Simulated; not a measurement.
Q: BaF2 (fluorite, space group No. 225) is relaxed with plane-wave PAW PBEsol. What lattice parameters of the conventional cell result?

A: a = 6.137 Å.

Q: Is it a metal or does it have a gap at this level?

A: A gap of 6.83 eV, indirect.

Measured, for comparison: gap (eV) 10.50 [temperature not stated; as given in Andrés Aguado, Andrés Ayuela, José M. López et al., Journal of the Physical Society of Japan (1999), arXiv:cond-mat/9901145] against 6.83. The calculation is for a static lattice.

Space group Fm-3m (fluorite). The cell was relaxed with PBEsol under the symmetry of its start. Spin–orbit coupling is left out wherever it is not named.

Potentials: the later of the program's two PAW sets.
